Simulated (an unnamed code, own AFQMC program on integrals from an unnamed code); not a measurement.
# SiC (singlet): quantum Monte Carlo beside coupled cluster at distance Si1–C2 = 2.556 Å, 6-31G

How near does AFQMC come to the top of the ladder for SiC (singlet)?

Method: 6-31G, frozen cores; program: unnamed code, Gaussian basis, and an in-house AFQMC program on its integrals; all values are calculated.

The runs, in order: Full CI; PBE (unrestricted); r2SCAN (unrestricted); PBE0 (unrestricted); B3LYP (unrestricted); wB97M-V (unrestricted); B2PLYP (unrestricted); CCSD(T) on RHF; Full CI; CCSDT(Q) on RHF; CCSDTQ on RHF; Phaseless AFQMC, CISD trial on RHF; Phaseless AFQMC, single-determinant trial on RHF; Free-projection AFQMC, CISD trial on RHF; UHF; CCSD(T) on UHF; CCSDT(Q) on UHF; CCSDTQ on UHF; Phaseless AFQMC, CISD trial on UHF; Phaseless AFQMC, first-order trial on UHF; Free-projection AFQMC, CISD trial on UHF.

20 further runs of the same task are left out: 2 for a known fault of the program, 18 that didn't finish.

## (1) The system

The geometry derives from a PBE0/def2-TZVP stationary point (not a proven minimum). One bond is set to the value named and the two fragments are kept rigid.

2 atoms, charge 0, spin multiplicity 1.

Atoms are counted from 1 here; the program's logs count them from 0.

No contacts short enough for the rule that draws bonds.

## (2) Full CI

The input, in.yaml:

```yaml
crystal:
  periodic: [false, false, false]
  atoms:
    - {symbol: Si, position_ang: [0.000000, 0.000000, 0.000000]}
    - {symbol: C, position_ang: [0.000000, 0.000000, 2.556000]}
basis:
  gaussian: {orbitals: 6-31G}
correlation: {method: fci, electrons: outside_noble_gas}
```

On the command line:

```sh
> dft run in.yaml --threads 1 --pin off --events-out ev --progress --plain --max-ram 1382MiB
```

Standard output (excerpt; [...] marks lines left out):

```text
Functional definition: HF
  name "HF"
  cite "Fock, Z. Phys. 61, 126 (1930) doi:10.1007/BF01340294"
  parent pbe
[...]
452 factors; integrals over basis functions are off by at most 5.0e-8 eV
[...]
mean field -8881.96259775 eV, -326.4061050569 hartree, gradient 1.5e-6 eV, S^2 0.000000; 12 other end points of the search recorded, 0 dependent functions left out; unrestricted orbitals would lower it
[...]
determinant -8881.96259775 eV, -326.4061050569 hartree, with singles and doubles -8886.87163660 eV, -326.5865089071 hartree
determinant -8880.89952810 eV, -326.3670379678 hartree, with singles and doubles -8883.49316127 eV, -326.4623522286 hartree
determinant -8879.92492578 eV, -326.3312219931 hartree, with singles and doubles -8882.60028729 eV, -326.4295397151 hartree
unrestricted determinant -8884.84738026 eV, -326.5121188588 hartree, S^2 1.9796
6 core orbitals not correlated: weight in the atoms' cores, before any rotation towards them, 1.000 or more for the frozen orbitals, at most 0.000 for the correlated occupied ones
reference -8881.96259775 eV, -326.4061050569 hartree; 4, 4 occupied and 12, 12 virtual orbitals, 452 factors
state -8887.40671996 eV, -326.6061728579 hartree
Total energy: -8887.40671996 eV, -326.6061728579 hartree
```

Run time: 42 s. Hardware: 1 thread of Intel Xeon at 2.50GHz (Skylake/Cascade Lake), shared host.

From the report: 828,944 determinants, symmetry A1.

## (3) PBE (unrestricted)

in.yaml, as its differences from that of step 2:

```diff
@@ -7,2 +7,4 @@
   gaussian: {orbitals: 6-31G}
-correlation: {method: fci, electrons: outside_noble_gas}
+magnetization: {spin_polarized: true, initial_magnetization: 0}
+hamiltonian: {xc: {name: PBE}}
+output: {orbitals: {seedname: orbitals}}
```

Launched as before.

Standard output (excerpt; [...] marks lines left out):

```text
Functional definition: PBE
  name "PBE"
  cite "Perdew, Burke & Ernzerhof, Phys. Rev. Lett. 77, 3865 (1996) doi:10.1103/PhysRevLett.77.3865"
  parent pbe
[...]
267 factors; integrals over basis functions are off by at most 1.4e-4 eV
[...]
mean field -8899.58484780 eV, -327.0537108014 hartree, gradient 1.3e-5 eV, S^2 1.000000; 20 other end points of the search recorded, 0 dependent functions left out
reference -8899.58487181 eV, -327.0537116836 hartree; 10, 10 occupied and 12, 12 virtual orbitals, 267 factors
Total energy: -8899.58487181 eV, -327.0537116836 hartree
```

Wall time 36 s (1 thread of Intel Xeon at 2.50GHz (Skylake/Cascade Lake), shared host).

From the report: ⟨S²⟩ of the determinant 1.000 (pure singlet: 0.00). The determinant is far from a pure spin state, so its energy mixes those of several spin states (harmless only where they are near-degenerate, as at dissociation).

## (4) r2SCAN (unrestricted)

in.yaml, as its differences from that of step 3:

```diff
@@ -8,3 +8,2 @@
 magnetization: {spin_polarized: true, initial_magnetization: 0}
-hamiltonian: {xc: {name: PBE}}
-output: {orbitals: {seedname: orbitals}}
+hamiltonian: {xc: {name: r2SCAN}}
```

Launched as before.

Standard output (excerpt; [...] marks lines left out):

```text
Functional definition: r2SCAN
  name "r2SCAN"
  cite "Furness, Kaplan, Ning, Perdew & Sun, J. Phys. Chem. Lett. 11, 8208 (2020) doi:10.1021/acs.jpclett.0c02405"
  cite "Furness, Kaplan, Ning, Perdew & Sun, J. Phys. Chem. Lett. 11, 9248 (2020) doi:10.1021/acs.jpclett.0c03077"
  parent r2scan
[...]
267 factors; integrals over basis functions are off by at most 1.4e-4 eV
[...]
mean field -8903.27715665 eV, -327.1894006487 hartree, gradient 2.5e-6 eV, S^2 1.672390; 19 other end points of the search recorded, 0 dependent functions left out
reference -8903.27716522 eV, -327.1894009638 hartree; 10, 10 occupied and 12, 12 virtual orbitals, 267 factors
Total energy: -8903.27716522 eV, -327.1894009638 hartree
```

It took 57 s on 1 thread of Intel Xeon at 2.50GHz (Skylake/Cascade Lake), shared host.

From the report: ⟨S²⟩ of the determinant 1.672 (pure singlet: 0.00). The determinant is far from a pure spin state, so its energy mixes those of several spin states (harmless only where they are near-degenerate, as at dissociation).

## (5) PBE0 (unrestricted)

in.yaml, as its differences from that of step 4:

```diff
@@ -8,2 +8,3 @@
 magnetization: {spin_polarized: true, initial_magnetization: 0}
-hamiltonian: {xc: {name: r2SCAN}}
+hamiltonian: {xc: {name: PBE0}}
+output: {orbitals: {seedname: orbitals}}
```

The command is unchanged.

Standard output (excerpt; [...] marks lines left out):

```text
Functional definition: PBE0
  name "PBE0"
  cite "Adamo & Barone, J. Chem. Phys. 110, 6158 (1999) doi:10.1063/1.478522"
  cite "Perdew, Burke & Ernzerhof, Phys. Rev. Lett. 77, 3865 (1996) doi:10.1103/PhysRevLett.77.3865"
  parent pbe
[...]
267 factors; integrals over basis functions are off by at most 1.4e-4 eV
[...]
mean field -8899.92212251 eV, -327.0661054185 hartree, gradient 9.0e-6 eV, S^2 1.639233; 18 other end points of the search recorded, 0 dependent functions left out
reference -8899.92214215 eV, -327.0661061403 hartree; 10, 10 occupied and 12, 12 virtual orbitals, 267 factors
Total energy: -8899.92214215 eV, -327.0661061403 hartree
```

Run time: 25 s. Hardware: 1 thread of Intel Xeon at 2.50GHz (Skylake/Cascade Lake), shared host.

From the report: ⟨S²⟩ of the determinant 1.639 (pure singlet: 0.00). The determinant is far from a pure spin state, so its energy mixes those of several spin states (harmless only where they are near-degenerate, as at dissociation).

## (6) B3LYP (unrestricted)

in.yaml, as its differences from that of step 5:

```diff
@@ -8,3 +8,2 @@
 magnetization: {spin_polarized: true, initial_magnetization: 0}
-hamiltonian: {xc: {name: PBE0}}
-output: {orbitals: {seedname: orbitals}}
+hamiltonian: {xc: {name: B3LYP}}
```

Same command.

Standard output (excerpt; [...] marks lines left out):

```text
Functional definition: B3LYP
  name "B3LYP"
  cite "Stephens, Devlin, Chabalowski & Frisch, J. Phys. Chem. 98, 11623 (1994) doi:10.1021/j100096a001"
  cite "Becke, Phys. Rev. A 38, 3098 (1988) doi:10.1103/PhysRevA.38.3098"
  cite "Lee, Yang & Parr, Phys. Rev. B 37, 785 (1988) doi:10.1103/PhysRevB.37.785"
  cite "Vosko, Wilk & Nusair, Can. J. Phys. 58, 1200 (1980) doi:10.1139/p80-159"
[...]
267 factors; integrals over basis functions are off by at most 1.4e-4 eV
[...]
mean field -8905.28846055 eV, -327.2633147038 hartree, gradient 8.5e-6 eV, S^2 1.238326; 20 other end points of the search recorded, 0 dependent functions left out
reference -8905.28863986 eV, -327.2633212936 hartree; 10, 10 occupied and 12, 12 virtual orbitals, 267 factors
Total energy: -8905.28863986 eV, -327.2633212936 hartree
```

Run time: 28 s. Hardware: 1 thread of Intel Xeon at 2.50GHz (Skylake/Cascade Lake), shared host.

From the report: ⟨S²⟩ of the determinant 1.238 (pure singlet: 0.00). The determinant is far from a pure spin state, so its energy mixes those of several spin states (harmless only where they are near-degenerate, as at dissociation).

## (7) wB97M-V (unrestricted)

in.yaml, as its differences from that of step 6:

```diff
@@ -8,2 +8,3 @@
 magnetization: {spin_polarized: true, initial_magnetization: 0}
-hamiltonian: {xc: {name: B3LYP}}
+hamiltonian: {xc: {name: wB97M-V}}
+output: {orbitals: {seedname: orbitals}}
```

Launched as before.

Standard output (excerpt; [...] marks lines left out):

```text
Functional definition: wB97M-V
  name "wB97M-V"
  cite "Mardirossian & Head-Gordon, J. Chem. Phys. 144, 214110 (2016) doi:10.1063/1.4952647"
  cite "Becke, J. Chem. Phys. 107, 8554 (1997) doi:10.1063/1.475007"
  cite "Vydrov & Van Voorhis, J. Chem. Phys. 133, 244103 (2010) doi:10.1063/1.3521275"
  # Of w^i u^j: cxij and so on, Table III.
[...]
  gx(w, u) = 1 - cx + cx01*u + cx10*w
[...]
267 factors; integrals over basis functions are off by at most 1.4e-4 eV
103 factors; integrals over basis functions are off by at most 4.5e-6 eV
[...]
mean field -8903.62455225 eV, -327.2021672016 hartree, gradient 4.0e-7 eV, S^2 1.115145; 12 other end points of the search recorded, 0 dependent functions left out
reference -8903.62457882 eV, -327.2021681782 hartree; 10, 10 occupied and 12, 12 virtual orbitals, 267 factors
Total energy: -8903.62457882 eV, -327.2021681782 hartree
```

Run time: 42 s. Hardware: 1 thread of Intel Xeon at 2.50GHz (Skylake/Cascade Lake), shared host.

From the report: ⟨S²⟩ of the determinant 1.115 (pure singlet: 0.00). The determinant is far from a pure spin state, so its energy mixes those of several spin states (harmless only where they are near-degenerate, as at dissociation).

## (8) B2PLYP (unrestricted)

in.yaml, as its differences from that of step 7:

```diff
@@ -8,3 +8,3 @@
 magnetization: {spin_polarized: true, initial_magnetization: 0}
-hamiltonian: {xc: {name: wB97M-V}}
-output: {orbitals: {seedname: orbitals}}
+hamiltonian: {xc: {name: B2PLYP}}
+correlation: {electrons: outside_noble_gas}
```

Launched as before.

Standard output (excerpt; [...] marks lines left out):

```text
Functional definition: B2PLYP
  name "B2PLYP"
  cite "Grimme, J. Chem. Phys. 124, 034108 (2006) doi:10.1063/1.2148954"
  cite "Becke, Phys. Rev. A 38, 3098 (1988) doi:10.1103/PhysRevA.38.3098"
  cite "Lee, Yang & Parr, Phys. Rev. B 37, 785 (1988) doi:10.1103/PhysRevB.37.785"
[...]
267 factors; integrals over basis functions are off by at most 1.4e-4 eV
[...]
mean field -8898.88581214 eV, -327.0280217146 hartree, gradient 2.1e-6 eV, S^2 1.748387; 20 other end points of the search recorded, 0 dependent functions left out
6 core orbitals not correlated: weight in the atoms' cores, before any rotation towards them, 1.000 or more for the frozen orbitals, at most 0.000 for the correlated occupied ones
reference -8898.88592469 eV, -327.0280258507 hartree; 4, 4 occupied and 12, 12 virtual orbitals, 267 factors
second order -2.32330846 eV of doubles, -0.00000000 eV of singles
Total energy: -8899.51321797 eV, -327.0510784537 hartree
```

It took 21 s on 1 thread of Intel Xeon at 2.50GHz (Skylake/Cascade Lake), shared host.

From the report: ⟨S²⟩ of the determinant 1.748 (pure singlet: 0.00). The determinant is far from a pure spin state, so its energy mixes those of several spin states (harmless only where they are near-degenerate, as at dissociation).

## (9) CCSD(T) on RHF

The input, in.yaml:

```yaml
crystal:
  periodic: [false, false, false]
  atoms:
    - {symbol: Si, position_ang: [0.000000, 0.000000, 0.000000]}
    - {symbol: C, position_ang: [0.000000, 0.000000, 2.556000]}
basis:
  gaussian: {orbitals: 6-31G}
magnetization: {spin_polarized: false}
correlation: {method: ccsd_t, electrons: outside_noble_gas, hamiltonian_folder: ham}
```

Same command.

Standard output (excerpt; [...] marks lines left out):

```text
Functional definition: HF
  name "HF"
  cite "Fock, Z. Phys. 61, 126 (1930) doi:10.1007/BF01340294"
  parent pbe
[...]
267 factors; integrals over basis functions are off by at most 1.4e-4 eV
[...]
mean field -8881.96254860 eV, -326.4061032508 hartree, gradient 1.6e-6 eV, S^2 0.000000; 13 other end points of the search recorded, 0 dependent functions left out; unrestricted orbitals would lower it
[...]
reference -8881.96254860 eV, -326.4061032508 hartree; 4, 4 occupied and 12, 12 virtual orbitals, 267 factors
second order -3.09183147 eV of doubles, -0.00000000 eV of singles
cycle   1  -4.96022877 eV  change   -1.3e-6 eV  update   3.3e-6
perturbative correction -0.73033826 eV, -0.0268394361 hartree
WARN: the results are in doubt because among natural orbitals full CI differs from the method by +0.193 eV
Total energy: -8887.65311564 eV, -326.6152277320 hartree
In doubt: among natural orbitals full CI differs from the method by +0.193 eV
```

Run time: 30 s. Hardware: 1 thread of Intel Xeon at 2.50GHz (Skylake/Cascade Lake), shared host.

From the report: correlation -5.6906 eV; T1 0.186; largest double amplitude 0.45. The program marks this result as in doubt; its last lines say why.

This run also writes the integrals to the folder ham.

## (10) Full CI

The input, in.yaml:

```yaml
hamiltonian:
  integrals:
    folder: ../ham
correlation: {method: fci}
```

Same command.

Standard output:

```text
Functional definition: HF
  name "HF"
  cite "Fock, Z. Phys. 61, 126 (1930) doi:10.1007/BF01340294"
  parent pbe
  exchange = exact_x
  correlation = 0
reference -8881.96254860 eV, -326.4061032508 hartree; 4, 4 occupied and 12, 12 virtual orbitals, 267 factors
state -8887.40669928 eV, -326.6061720979 hartree
Total energy: -8887.40669928 eV, -326.6061720979 hartree
```

Run time: 32 s. Hardware: 1 thread of Intel Xeon at 2.50GHz (Skylake/Cascade Lake), shared host.

From the report: 828,944 determinants.

## (11) CCSDT(Q) on RHF

The input, in.yaml:

```yaml
crystal:
  periodic: [false, false, false]
  atoms:
    - {symbol: Si, position_ang: [0.000000, 0.000000, 0.000000]}
    - {symbol: C, position_ang: [0.000000, 0.000000, 2.556000]}
basis:
  gaussian: {orbitals: 6-31G}
magnetization: {spin_polarized: false}
correlation: {method: ccsdt_q, electrons: outside_noble_gas}
```

Launched as before.

Standard output (excerpt; [...] marks lines left out):

```text
Functional definition: HF
  name "HF"
  cite "Fock, Z. Phys. 61, 126 (1930) doi:10.1007/BF01340294"
  parent pbe
[...]
452 factors; integrals over basis functions are off by at most 5.0e-8 eV
[...]
mean field -8881.96259775 eV, -326.4061050569 hartree, gradient 1.5e-6 eV, S^2 0.000000; 13 other end points of the search recorded, 0 dependent functions left out; unrestricted orbitals would lower it
[...]
reference -8881.96259775 eV, -326.4061050569 hartree; 4, 4 occupied and 12, 12 virtual orbitals, 452 factors
second order -3.09183308 eV of doubles, -0.00000000 eV of singles
cycle   1  -3.46251775 eV  change   -3.7e-1 eV  update   2.5e-1
[...]
cycle  46  -5.31444607 eV  change   -9.7e-8 eV  update   9.4e-8
perturbative correction -0.13729315 eV, -0.0050454302 hartree
WARN: these amplitudes may be one of several solutions (largest doubles amplitude 0.55, level shift 0.00 eV)
Total energy: -8887.41433697 eV, -326.6064527779 hartree
```

It took 33 s on 1 thread of Intel Xeon at 2.50GHz (Skylake/Cascade Lake), shared host.

From the report: correlation -5.4517 eV; T1 0.179; largest double amplitude 0.55. The report flags that the cluster equations may have other roots.

## (12) CCSDTQ on RHF

in.yaml, as its differences from that of step 11:

```diff
@@ -8,2 +8,2 @@
 magnetization: {spin_polarized: false}
-correlation: {method: ccsdt_q, electrons: outside_noble_gas}
+correlation: {method: ccsdtq, electrons: outside_noble_gas}
```

The command is unchanged.

Standard output (excerpt; [...] marks lines left out):

```text
Functional definition: HF
  name "HF"
  cite "Fock, Z. Phys. 61, 126 (1930) doi:10.1007/BF01340294"
  parent pbe
[...]
452 factors; integrals over basis functions are off by at most 5.0e-8 eV
[...]
mean field -8881.96259775 eV, -326.4061050569 hartree, gradient 1.5e-6 eV, S^2 0.000000; 13 other end points of the search recorded, 0 dependent functions left out; unrestricted orbitals would lower it
[...]
reference -8881.96259775 eV, -326.4061050569 hartree; 4, 4 occupied and 12, 12 virtual orbitals, 452 factors
second order -3.09183308 eV of doubles, -0.00000000 eV of singles
cycle   1  -3.46251685 eV  change   -3.7e-1 eV  update   2.5e-1
[...]
cycle  14  -5.42018734 eV  change   -5.8e-7 eV  update   3.4e-7
WARN: these amplitudes may be one of several solutions (largest doubles amplitude 0.56, level shift 0.00 eV)
Total energy: -8887.38278509 eV, -326.6052932676 hartree
```

It took 63 s on 1 thread of Intel Xeon at 2.50GHz (Skylake/Cascade Lake), shared host.

From the report: correlation -5.4202 eV; T1 0.180; largest double amplitude 0.56. The report flags that the cluster equations may have other roots.

## (13) Phaseless AFQMC, CISD trial on RHF

It reads the integrals that the CCSD(T) run on this determinant wrote.

On the command line:

```sh
> afqmc ham --method phaseless --trial cisd --walkers 200 --populations 1 --least-time 40 --time-step 0.005 --steps-per-block 50 --equilibration-blocks 40 --max-blocks 300 --target-error 0.00068 --factor-cut 1e-05 --seed 8201 --release-times 0.24,0.51,0.99,1.62,2.4 --release-step 0.03 --release-every 4 --taylor-order 6
```

Standard output:

```text
orbitals 16  electrons 4 4  factors 86 of 267
reference energy -326.40610325 Eh
CCSD correlation -0.18228510 Eh in 19 cycles, weight of the determinant in the CISD state 0.5009
energy of the start -326.588388 Eh
 block  time / (1/Eh)  mean weight  energy / Eh
     1     0.250  0.9997  -326.586160
     2     0.500  0.9991  -326.586087
     3     0.750  1.0001  -326.588207
     4     1.000  1.0006  -326.589059
     5     1.250  0.9997  -326.589140
     6     1.500  0.9996  -326.588847
     7     1.750  0.9998  -326.590832
     8     2.000  1.0002  -326.591384
     9     2.250  0.9993  -326.591274
    10     2.500  1.0000  -326.591843
    17     4.250  1.0004  -326.591639
    25     6.250  1.0003  -326.594843
    33     8.250  1.0007  -326.599288
    41    10.250  0.9997  -326.598713
    49    12.250  0.9980  -326.609557
    57    14.250  1.0005  -326.597896
    65    16.250  1.0001  -326.607515
    73    18.250  0.9999  -326.595846
    81    20.250  0.9982  -326.596715
    89    22.250  1.0012  -326.597889
    97    24.250  0.9996  -326.599149
   105    26.250  1.0000  -326.593660
   113    28.250  0.9970  -326.601365
   121    30.250  1.0015  -326.581260
   129    32.250  1.0005  -326.600476
   137    34.250  0.9999  -326.596064
   145    36.250  1.0003  -326.588933
   153    38.250  1.0009  -326.593992
   161    40.250  0.9984  -326.615059
   169    42.250  0.9991  -326.597293
   177    44.250  1.0008  -326.600564
   185    46.250  1.0010  -326.590002
   193    48.250  0.9999  -326.594943
   201    50.250  1.0008  -326.594659
   209    52.250  1.0002  -326.616718
   217    54.250  0.9994  -326.595562
   225    56.250  1.0005  -326.601092
   233    58.250  0.9992  -326.589829
   241    60.250  1.0004  -326.592420
   249    62.250  1.0007  -326.591836
   257    64.250  0.9999  -326.595073
   265    66.250  0.9995  -326.587288
   273    68.250  1.0014  -326.601940
   281    70.250  1.0019  -326.596877
   289    72.250  0.9983  -326.591636
   297    74.250  0.9997  -326.591659
   305    76.250  1.0010  -326.593612
   313    78.250  1.0010  -326.601405
   321    80.250  1.0016  -326.606455
   329    82.250  0.9999  -326.598426
   337    84.250  0.9990  -326.605079
blocks merged  error / Eh  count
     1  0.000420  300
     2  0.000535  150
     4  0.000676  75
     8  0.000842  37
    16  0.000891  18
    32  0.001136  9
released: time / (1/Eh)  energy / Eh  error  mean overlap
  0.24  -326.599802  0.000983  0.9989
  0.51  -326.600406  0.000899  0.9983
  0.99  -326.601862  0.001038  0.9996
  1.62  -326.601799  0.000843  1.0022
  2.40  -326.600994  0.001534  1.0139
energy -326.598098 +/- 0.000891 Eh
```

Hardware: 1 thread of Intel Xeon at 2.50GHz (Skylake/Cascade Lake), shared host.

Energy -8887.1870 ± 0.0242 eV. Caveats: constraint bias not in the error; large difference. The error still grows with block length (0.0229 to 0.0309 eV), so the bar may be too small.

[end of part 1 of 4]
